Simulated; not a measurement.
In DFT-r²SCAN with PAW potentials, SrTe in the rock salt structure (Fm-3m) relaxes to a = 6.706 Å. Sr has 6 nearest neighbours from 3.35 Å (octahedral); Te has 6 nearest neighbours from 3.35 Å (octahedral). Its formation energy from the elements is -2045 meV/atom, with no fitted shifts.

It is gapped at this level: 2.17 eV (indirect). The valence maximum lies at Γ and the conduction minimum at X (3 equivalent valleys). HSE06 on the same cell gives 2.49 eV. Gap from r²SCAN with spin–orbit coupling: 1.90 eV. Electrons at the band edge weigh 0.26, 0.26, 1.3 mₑ (principal values).

An equation-of-state fit gives a bulk modulus of 34.9 GPa. Bader charges are Sr +1.50, Te -1.50 e.

Measured, for comparison: a (Å) 6.659 [temperature not stated; as given in S. C. Rakesh Roshan, N. Yedukondalu, Rajmohan Muthaiah et al., ACS Applied Energy Materials (2021), arXiv:2110.13857] against 6.706; B₀ (GPa) 39.5 [temperature not stated; as given in S. C. Rakesh Roshan, N. Yedukondalu, Rajmohan Muthaiah et al., ACS Applied Energy Materials (2021), arXiv:2110.13857] against 34.9. The calculation is for a static lattice.

The r²SCAN relaxation kept the symmetry of its start. The references are the lowest solids computed at this level, not always the standard phases. Scalar-relativistic: spin–orbit coupling is off unless named, which matters more the heavier the elements.

Potentials: the later of the program's two PAW sets.
